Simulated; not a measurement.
SiNi in space group Pnma (No. 62; Si on 4c, Ni on 4c), plane-wave PAW PBEsol, all energies at zero smearing, with the estimated change up to a 700 eV cutoff added, with one set of potentials and settings (totals compare only within such a set). Cell of 8 atoms (4 Si, 4 Ni): -25710.647 eV.

| element | reference phase | E (eV/atom) |
|---|---|---|
| Si | Fd-3m, 2 atoms in the cell | -621.4938 |
| Ni | Fm-3m, 1 atoms in the cell, spin-polarised | -5804.9838 |

Formation energy per atom, worked out: (-25710.647 − 4×(-621.4938) − 4×(-5804.9838))/8 = -0.592 eV/atom (-57 kJ per mol of atoms), at 0 K, without zero-point energy or fitted corrections.

Measured, for comparison: ΔH_f (eV/atom) -0.44 [room temperature; 298 K; as given in Amanda Wang, Ryan Kingsbury, Matthew McDermott et al., Scientific Reports (2021), doi:10.1038/s41598-021-94550-5] against -0.59. The calculation is for a static lattice.

The cell was relaxed with PBEsol under the symmetry of its start. No spin polarisation was allowed. The references are the lowest solids computed at this level, not always the standard phases.

Potentials: the earlier of the program's two PAW sets. The files were generated under PBE; for other functionals the program regenerates the frozen cores, and for LDA and PBEsol the local potential too.
